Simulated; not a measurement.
# SiPH (singlet): wave-function methods side by side at distance Si1–P2 = 3.343 Å, 6-31G

Aim: climb from Hartree-Fock through coupled cluster and multireference methods for SiPH (singlet) at one geometry and basis, and see what each rung misses.

Computed with an electronic-structure code, Gaussian basis. Level: 6-31G, core rule «outside noble gas», up to 10 orbitals frozen.

To be run: UHF; CCSD(T) on RHF; CCSD(T) on UHF; BCCD(T) on RHF; CISD; CCSDT(Q) on RHF; CCSDT(Q) on UHF; CCSDTQ on RHF; CCSDTQ on UHF; CASSCF and MRCISD+Q, 2 electrons in 2 orbitals; CASSCF and NEVPT2, 2 electrons in 2 orbitals; CASSCF and MRCISD+Q, 10 electrons in 9 orbitals; CASSCF and NEVPT2, 10 electrons in 9 orbitals; Full CI.

8 further runs of the same task are left out: 1 for a known fault of the program, 7 that didn't finish. Runs told in other sessions of the task aren't counted.

### 1 What is computed

The geometry derives from a PBE0/def2-TZVP stationary point (not a proven minimum). One bond is set to the value named and the two fragments are kept rigid.

3 atoms, charge 0, spin multiplicity 1.

Atoms are counted from 1 here; the program's logs count them from 0.

Bond lengths: P2–H3 1.492 Å.

Coordinates:

```mol
HPSi
  3D, bonds by distance, orders not assigned

  3  1  0  0  0  0  0  0  0  0999 V2000
    0.0000   -0.4111    1.9893 Si  0  0
    0.0000   -0.4484   -1.3535 P   0  0
    0.0000    0.8595   -0.6358 H   0  0
  2  3  8  0
M  END
```

In the tables R marks a restricted determinant and U an unrestricted one; 'pair' is the active space of 2 electrons in 2 orbitals; 'valence' is the active space of 10 electrons in 9 orbitals; energies count from the table's Hartree-Fock row.

### 2 UHF

Contents of in.yaml:

```yaml
crystal:
  periodic: [false, false, false]
  atoms:
    - {symbol: Si, position_ang: [0.000000, -0.411095, 1.989271]}
    - {symbol: P, position_ang: [0.000000, -0.448377, -1.353521]}
    - {symbol: H, position_ang: [0.000000, 0.859472, -0.635750]}
basis:
  gaussian: {orbitals: 6-31G}
magnetization: {spin_polarized: true, initial_magnetization: 0}
hamiltonian: {xc: hf}
output: {orbitals: {seedname: orbitals}}
```

On the command line:

```sh
$ dft run in.yaml --threads 1 --pin off --events-out ev --progress --plain --max-ram 4096MiB --backend cpu
```

The log of the run:

```text
Functional definition: HF
  name "HF"
  cite "Fock, Z. Phys. 61, 126 (1930) doi:10.1007/BF01340294"
  parent pbe
  exchange = exact_x
  correlation = 0
312 factors; integrals over basis functions are off by at most 2.7e-4 eV
mean field evaluation 1: about -17133.3773 eV, gradient 2.2e1 eV
mean field evaluation 2: about -17133.3782 eV, gradient 2.2e1 eV
mean field evaluation 4: about -17140.4926 eV, gradient 1.0e1 eV
mean field evaluation 8: about -17141.6706 eV, gradient 2.2e0 eV
mean field evaluation 16: about -17142.2956 eV, gradient 4.5e-2 eV
mean field evaluation 32: about -17143.9049 eV, gradient 1.7e-2 eV
mean field evaluation 64: about -17143.8153 eV, gradient 2.0e-1 eV
mean field evaluation 96: about -17145.0147 eV, gradient 1.5e-1 eV
mean field evaluation 128: about -17141.8163 eV, gradient 1.1e1 eV
mean field evaluation 160: about -17143.5921 eV, gradient 1.8e0 eV
mean field evaluation 192: about -17143.9907 eV, gradient 1.9e0 eV
mean field evaluation 224: about -17145.1093 eV, gradient 1.0e-1 eV
mean field evaluation 256: about -17142.8306 eV, gradient 1.3e0 eV
mean field evaluation 288: about -17140.9138 eV, gradient 7.8e0 eV
mean field evaluation 320: about -17140.4301 eV, gradient 6.1e0 eV
mean field -17145.12419128 eV, -630.0716926470 hartree, gradient 2.0e-6 eV, S^2 1.850881; 13 other end points of the search recorded, 0 dependent functions left out
reference -17145.12419128 eV, -630.0716926470 hartree; 15, 15 occupied and 13, 13 virtual orbitals, 312 factors
Total energy: -17145.12419128 eV, -630.0716926470 hartree
```

It took 1.1 s on 1 thread of AMD EPYC 7R13, shared host.

From the report: ⟨S²⟩ of the determinant 1.851 (pure singlet: 0.00). The determinant of HF (⟨S²⟩ 1.85) is far from a pure spin state, so its energy mixes those of several spin states; that is harmless only where they are near-degenerate.

The unrestricted solution breaks the spin symmetry, so the restricted determinant is unstable here.

### 3 CCSD(T) on RHF

in.yaml: that of step 2 with these lines changed.

```diff
@@ -8,4 +8,3 @@
   gaussian: {orbitals: 6-31G}
-magnetization: {spin_polarized: true, initial_magnetization: 0}
-hamiltonian: {xc: hf}
-output: {orbitals: {seedname: orbitals}}
+magnetization: {spin_polarized: false}
+correlation: {method: ccsd_t, electrons: outside_noble_gas}
```

Launched as before.

The log of the run (excerpt; [...] marks lines left out):

```text
Functional definition: HF
  name "HF"
  cite "Fock, Z. Phys. 61, 126 (1930) doi:10.1007/BF01340294"
  parent pbe
[...]
312 factors; integrals over basis functions are off by at most 2.7e-4 eV
[...]
mean field -17142.29491066 eV, -629.9677185020 hartree, gradient 2.9e-6 eV, S^2 0.000000; 23 other end points of the search recorded, 0 dependent functions left out; unrestricted orbitals would lower it
[...]
determinant -17142.29491066 eV, -629.9677185020 hartree, with singles and doubles -17145.01003230 eV, -630.0674973817 hartree
determinant -17141.99016012 eV, -629.9565191262 hartree, with singles and doubles -17144.00690967 eV, -630.0306333052 hartree
determinant -17141.55212729 eV, -629.9404217166 hartree, with singles and doubles -17144.26940744 eV, -630.0402799204 hartree
determinant -17141.43702910 eV, -629.9361919361 hartree, with singles and doubles -17146.98351158 eV, -630.1400214079 hartree
[...]
determinant -17140.46627893 eV, -629.9005175253 hartree, with singles and doubles -17143.03640969 eV, -629.9949680887 hartree
determinant -17139.70681423 eV, -629.8726077125 hartree, with singles and doubles -17145.36710478 eV, -630.0806195535 hartree
unrestricted determinant -17145.12419128 eV, -630.0716926469 hartree, S^2 1.8509
10 core orbitals not correlated: weight in the atoms' cores, before any rotation towards them, 1.000 or more for the frozen orbitals, at most 0.000 for the correlated occupied ones
reference -17141.43702910 eV, -629.9361919361 hartree; 5, 5 occupied and 13, 13 virtual orbitals, 312 factors
second order -5.35561214 eV of doubles, -0.00000000 eV of singles
cycle   1  -4.41282298 eV  change   -7.0e-1 eV  update   1.2e-1
[...]
cycle  23  -5.69511101 eV  change   -1.4e-6 eV  update   7.2e-7
perturbative correction -0.41103205 eV, -0.0151051493 hartree
WARN: these amplitudes may be one of several solutions (largest doubles amplitude 0.61, level shift 4.02 eV)
Total energy: -17147.54317216 eV, -630.1605885547 hartree
```

It took 2.3 s on 1 thread of AMD EPYC 7R13, shared host.

From the report: correlation -6.1061 eV; T1 0.036; largest double amplitude 0.61. The report flags that the cluster equations may have other roots.

### 4 CCSD(T) on UHF

in.yaml: that of step 3 with these lines changed.

```diff
@@ -8,3 +8,3 @@
   gaussian: {orbitals: 6-31G}
-magnetization: {spin_polarized: false}
+magnetization: {spin_polarized: true, initial_magnetization: 0}
 correlation: {method: ccsd_t, electrons: outside_noble_gas}
```

The command is unchanged.

The log of the run (excerpt; [...] marks lines left out):

```text
Functional definition: HF
  name "HF"
  cite "Fock, Z. Phys. 61, 126 (1930) doi:10.1007/BF01340294"
  parent pbe
[...]
312 factors; integrals over basis functions are off by at most 2.7e-4 eV
[...]
mean field -17145.12419128 eV, -630.0716926470 hartree, gradient 2.0e-6 eV, S^2 1.850881; 34 other end points of the search recorded, 0 dependent functions left out
determinant -17145.12419128 eV, -630.0716926470 hartree, with singles and doubles -17147.17215944 eV, -630.1469540888 hartree
determinant -17145.01428162 eV, -630.0676535415 hartree, with singles and doubles -17147.07540744 eV, -630.1433985182 hartree
determinant -17144.95986080 eV, -630.0656536132 hartree, with singles and doubles -17146.86164215 eV, -630.1355427889 hartree
determinant -17144.05283865 eV, -630.0323211638 hartree, with singles and doubles -17146.94578613 eV, -630.1386350228 hartree
[...]
determinant -17141.80580920 eV, -629.9497443548 hartree, with no singles and doubles
determinant -17143.76510713 eV, -630.0217472257 hartree, with singles and doubles -17147.15838288 eV, -630.1464478093 hartree
determinant -17143.76510713 eV, -630.0217472257 hartree, with singles and doubles -17147.24019050 eV, -630.1494541839 hartree
determinant -17141.43702910 eV, -629.9361919361 hartree, with singles and doubles -17146.98078525 eV, -630.1399212171 hartree
10 core orbitals not correlated: weight in the atoms' cores, before any rotation towards them, 1.000 or more for the frozen orbitals, at most 0.000 for the correlated occupied ones
reference -17145.12419128 eV, -630.0716926470 hartree; 5, 5 occupied and 13, 13 virtual orbitals, 312 factors
second order -1.34625399 eV of doubles, -0.00000000 eV of singles
cycle   1  -2.11928914 eV  change    1.9e-6 eV  update   4.3e-6
[...]
cycle   4  -2.11928396 eV  change    2.0e-6 eV  update   2.1e-6
perturbative correction -0.05881044 eV, -0.0021612440 hartree
Total energy: -17147.30228568 eV, -630.1517361398 hartree
```

Run time: 17 s. Hardware: 1 thread of AMD EPYC 7R13, shared host.

From the report: ⟨S²⟩ of the determinant 1.851 (pure singlet: 0.00); correlation -2.1781 eV; T1 0.074; largest double amplitude 0.25. The determinant of CCSD(T) (⟨S²⟩ 1.85) is far from a pure spin state, so its energy mixes those of several spin states; high orders of coupled cluster remove much of that, low ones don't.

### 5 BCCD(T) on RHF

in.yaml: that of step 4 with these lines changed.

```diff
@@ -8,3 +8,3 @@
   gaussian: {orbitals: 6-31G}
-magnetization: {spin_polarized: true, initial_magnetization: 0}
-correlation: {method: ccsd_t, electrons: outside_noble_gas}
+magnetization: {spin_polarized: false}
+correlation: {method: bccd_t, electrons: outside_noble_gas}
```

Same command.

The log of the run (excerpt; [...] marks lines left out):

```text
Functional definition: HF
  name "HF"
  cite "Fock, Z. Phys. 61, 126 (1930) doi:10.1007/BF01340294"
  parent pbe
[...]
312 factors; integrals over basis functions are off by at most 2.7e-4 eV
[...]
mean field -17142.29491066 eV, -629.9677185020 hartree, gradient 2.9e-6 eV, S^2 0.000000; 23 other end points of the search recorded, 0 dependent functions left out; unrestricted orbitals would lower it
[...]
determinant -17142.29491066 eV, -629.9677185020 hartree, with singles and doubles -17145.01003230 eV, -630.0674973817 hartree
determinant -17141.99016012 eV, -629.9565191262 hartree, with singles and doubles -17144.00690967 eV, -630.0306333052 hartree
determinant -17141.55212729 eV, -629.9404217166 hartree, with singles and doubles -17144.26940744 eV, -630.0402799204 hartree
determinant -17141.43702910 eV, -629.9361919361 hartree, with singles and doubles -17146.98351158 eV, -630.1400214079 hartree
[...]
determinant -17140.46627893 eV, -629.9005175253 hartree, with singles and doubles -17143.03640969 eV, -629.9949680887 hartree
determinant -17139.70681423 eV, -629.8726077125 hartree, with singles and doubles -17145.36710478 eV, -630.0806195535 hartree
unrestricted determinant -17145.12419128 eV, -630.0716926469 hartree, S^2 1.8509
10 core orbitals not correlated: weight in the atoms' cores, before any rotation towards them, 1.000 or more for the frozen orbitals, at most 0.000 for the correlated occupied ones
reference -17141.43702910 eV, -629.9361919361 hartree; 5, 5 occupied and 13, 13 virtual orbitals, 312 factors
second order -5.35561214 eV of doubles, -0.00000000 eV of singles
cycle   1  -4.44794475 eV  change   -7.4e-1 eV  update   1.2e-1
[...]
cycle  27  -5.69063086 eV  change    5.3e-6 eV  update   7.2e-7
perturbative correction -0.44057252 eV, -0.0161907414 hartree
WARN: these amplitudes may be one of several solutions (largest doubles amplitude 0.61, level shift 4.02 eV)
Total energy: -17147.56823248 eV, -630.1615095044 hartree
```

Wall time 2.4 s (1 thread of AMD EPYC 7R13, shared host).

From the report: correlation -6.1312 eV; largest double amplitude 0.61. The report flags that the cluster equations may have other roots.

### 6 CISD

in.yaml: that of step 5 with these lines changed.

```diff
@@ -8,3 +8,2 @@
   gaussian: {orbitals: 6-31G}
-magnetization: {spin_polarized: false}
-correlation: {method: bccd_t, electrons: outside_noble_gas}
+correlation: {active_space: {ras: {orbitals: [5, 0, 13], electrons: 10, max_holes: 2, max_particles: 2}, fixed_orbitals: true}}
```

The command is unchanged.

The log of the run (excerpt; [...] marks lines left out):

```text
Functional definition: HF
  name "HF"
  cite "Fock, Z. Phys. 61, 126 (1930) doi:10.1007/BF01340294"
  parent pbe
[...]
312 factors; integrals over basis functions are off by at most 2.7e-4 eV
[...]
mean field -17142.29491066 eV, -629.9677185020 hartree, gradient 2.9e-6 eV, S^2 0.000000; 20 other end points of the search recorded, 0 dependent functions left out
reference -17142.29491066 eV, -629.9677185020 hartree; 15, 15 occupied and 13, 13 virtual orbitals, 312 factors
state -17145.66393861 eV, -630.0915279953 hartree
Total energy: -17145.66393861 eV, -630.0915279953 hartree
```

Wall time 0.78 s (1 thread of AMD EPYC 7R13, shared host).

From the report: 3,236 determinants.

### 7 CCSDT(Q) on RHF

in.yaml: that of step 6 with these lines changed.

```diff
@@ -8,2 +8,3 @@
   gaussian: {orbitals: 6-31G}
-correlation: {active_space: {ras: {orbitals: [5, 0, 13], electrons: 10, max_holes: 2, max_particles: 2}, fixed_orbitals: true}}
+magnetization: {spin_polarized: false}
+correlation: {method: ccsdt_q, electrons: outside_noble_gas}
```

The command is unchanged.

The log of the run (excerpt; [...] marks lines left out):

```text
Functional definition: HF
  name "HF"
  cite "Fock, Z. Phys. 61, 126 (1930) doi:10.1007/BF01340294"
  parent pbe
[...]
556 factors; integrals over basis functions are off by at most 8.2e-8 eV
[...]
mean field -17142.29505054 eV, -629.9677236424 hartree, gradient 1.7e-6 eV, S^2 0.000000; 23 other end points of the search recorded, 0 dependent functions left out; unrestricted orbitals would lower it
[...]
determinant -17142.29505054 eV, -629.9677236424 hartree, with singles and doubles -17145.01012151 eV, -630.0675006603 hartree
determinant -17141.99033292 eV, -629.9565254766 hartree, with singles and doubles -17144.00707836 eV, -630.0306395043 hartree
determinant -17141.55224630 eV, -629.9404260901 hartree, with singles and doubles -17144.26948970 eV, -630.0402829432 hartree
determinant -17141.43716589 eV, -629.9361969630 hartree, with singles and doubles -17146.98357099 eV, -630.1400235910 hartree
[...]
determinant -17140.46645025 eV, -629.9005238211 hartree, with singles and doubles -17143.03654272 eV, -629.9949729775 hartree
determinant -17139.70683825 eV, -629.8726085952 hartree, with singles and doubles -17145.36716240 eV, -630.0806216708 hartree
unrestricted determinant -17145.12431930 eV, -630.0716973514 hartree, S^2 1.8509
10 core orbitals not correlated: weight in the atoms' cores, before any rotation towards them, 1.000 or more for the frozen orbitals, at most 0.000 for the correlated occupied ones
reference -17141.43716589 eV, -629.9361969630 hartree; 5, 5 occupied and 13, 13 virtual orbitals, 556 factors
second order -5.35569323 eV of doubles, -0.00000000 eV of singles
cycle   1  -4.41283905 eV  change   -7.0e-1 eV  update   1.4e-1
[...]
cycle  38  -6.00139666 eV  change    1.9e-7 eV  update   1.1e-7
perturbative correction 0.00253049 eV, 0.0000929939 hartree
WARN: these amplitudes may be one of several solutions (largest doubles amplitude 0.64, level shift 4.02 eV)
Total energy: -17147.43603205 eV, -630.1566512283 hartree
```

Run time: 3.9 s. Hardware: 1 thread of AMD EPYC 7R13, shared host.

From the report: correlation -5.9989 eV; T1 0.036; largest double amplitude 0.64. The report flags that the cluster equations may have other roots.

### 8 CCSDT(Q) on UHF

in.yaml: that of step 7 with these lines changed.

```diff
@@ -8,3 +8,3 @@
   gaussian: {orbitals: 6-31G}
-magnetization: {spin_polarized: false}
+magnetization: {spin_polarized: true, initial_magnetization: 0}
 correlation: {method: ccsdt_q, electrons: outside_noble_gas}
```

Launched as before.

The log of the run (excerpt; [...] marks lines left out):

```text
Functional definition: HF
  name "HF"
  cite "Fock, Z. Phys. 61, 126 (1930) doi:10.1007/BF01340294"
  parent pbe
[...]
556 factors; integrals over basis functions are off by at most 8.2e-8 eV
[...]
mean field -17145.12431930 eV, -630.0716973515 hartree, gradient 2.2e-6 eV, S^2 1.850879; 34 other end points of the search recorded, 0 dependent functions left out
determinant -17145.12431930 eV, -630.0716973515 hartree, with singles and doubles -17147.17225916 eV, -630.1469577535 hartree
determinant -17145.01438480 eV, -630.0676573333 hartree, with singles and doubles -17147.07547275 eV, -630.1434009185 hartree
determinant -17144.95998293 eV, -630.0656581016 hartree, with singles and doubles -17146.86173922 eV, -630.1355463561 hartree
determinant -17144.05300737 eV, -630.0323273645 hartree, with singles and doubles -17146.94587147 eV, -630.1386381591 hartree
[...]
determinant -17141.80593290 eV, -629.9497489007 hartree, with no singles and doubles
determinant -17143.76523284 eV, -630.0217518456 hartree, with singles and doubles -17147.15849042 eV, -630.1464517615 hartree
determinant -17143.76523284 eV, -630.0217518456 hartree, with singles and doubles -17147.24027099 eV, -630.1494571421 hartree
determinant -17141.43716589 eV, -629.9361969630 hartree, with singles and doubles -17146.98084245 eV, -630.1399233189 hartree
10 core orbitals not correlated: weight in the atoms' cores, before any rotation towards them, 1.000 or more for the frozen orbitals, at most 0.000 for the correlated occupied ones
reference -17145.12431930 eV, -630.0716973515 hartree; 5, 5 occupied and 13, 13 virtual orbitals, 556 factors
second order -1.34627941 eV of doubles, -0.00000000 eV of singles
cycle   1  -1.72458998 eV  change   -3.8e-1 eV  update   6.9e-2
[...]
cycle  74  -2.23317347 eV  change   -2.1e-7 eV  update   1.6e-7
perturbative correction -0.01247975 eV, -0.0004586223 hartree
Total energy: -17147.36997251 eV, -630.1542235851 hartree
```

Run time: 28 s. Hardware: 1 thread of AMD EPYC 7R13, shared host.

From the report: ⟨S²⟩ of the determinant 1.851 (pure singlet: 0.00); correlation -2.2457 eV; T1 0.092; largest double amplitude 0.34. The determinant of CCSDT(Q) (⟨S²⟩ 1.85) is far from a pure spin state, so its energy mixes those of several spin states; high orders of coupled cluster remove much of that, low ones don't.

### 9 CCSDTQ on RHF

in.yaml: that of step 8 with these lines changed.

```diff
@@ -8,3 +8,3 @@
   gaussian: {orbitals: 6-31G}
-magnetization: {spin_polarized: true, initial_magnetization: 0}
-correlation: {method: ccsdt_q, electrons: outside_noble_gas}
+magnetization: {spin_polarized: false}
+correlation: {method: ccsdtq, electrons: outside_noble_gas}
```

Same command.

The log of the run (excerpt; [...] marks lines left out):

```text
Functional definition: HF
  name "HF"
  cite "Fock, Z. Phys. 61, 126 (1930) doi:10.1007/BF01340294"
  parent pbe
[...]
556 factors; integrals over basis functions are off by at most 8.2e-8 eV
[...]
mean field -17142.29505054 eV, -629.9677236424 hartree, gradient 1.7e-6 eV, S^2 0.000000; 23 other end points of the search recorded, 0 dependent functions left out; unrestricted orbitals would lower it
[...]
determinant -17142.29505054 eV, -629.9677236424 hartree, with singles and doubles -17145.01012151 eV, -630.0675006603 hartree
determinant -17141.99033292 eV, -629.9565254766 hartree, with singles and doubles -17144.00707836 eV, -630.0306395043 hartree
determinant -17141.55224630 eV, -629.9404260901 hartree, with singles and doubles -17144.26948970 eV, -630.0402829432 hartree
determinant -17141.43716589 eV, -629.9361969630 hartree, with singles and doubles -17146.98357099 eV, -630.1400235910 hartree
[...]
determinant -17141.21850877 eV, -629.9281614622 hartree, with singles and doubles -17143.81506707 eV, -630.0235832197 hartree
determinant -17140.46645025 eV, -629.9005238211 hartree, with singles and doubles -17143.03654272 eV, -629.9949729775 hartree
determinant -17139.70683825 eV, -629.8726085952 hartree, with singles and doubles -17145.36716240 eV, -630.0806216708 hartree
unrestricted determinant -17145.12431930 eV, -630.0716973514 hartree, S^2 1.8509
10 core orbitals not correlated: weight in the atoms' cores, before any rotation towards them, 1.000 or more for the frozen orbitals, at most 0.000 for the correlated occupied ones
reference -17141.43716589 eV, -629.9361969630 hartree; 5, 5 occupied and 13, 13 virtual orbitals, 556 factors
second order -5.35569323 eV of doubles, -0.00000000 eV of singles
cycle   1  -4.41283868 eV  change   -7.0e-1 eV  update   1.4e-1
[...]
cycle  43  -5.98037276 eV  change   -1.7e-7 eV  update   1.3e-7
WARN: these amplitudes may be one of several solutions (largest doubles amplitude 0.64, level shift 4.02 eV)
Total energy: -17147.41753864 eV, -630.1559716081 hartree
```

Run time: 26 s. Hardware: 1 thread of AMD EPYC 7R13, shared host; peak memory 0.26 GiB.

From the report: correlation -5.9804 eV; T1 0.033; largest double amplitude 0.64. The report flags that the cluster equations may have other roots.

[end of part 1 of 2]
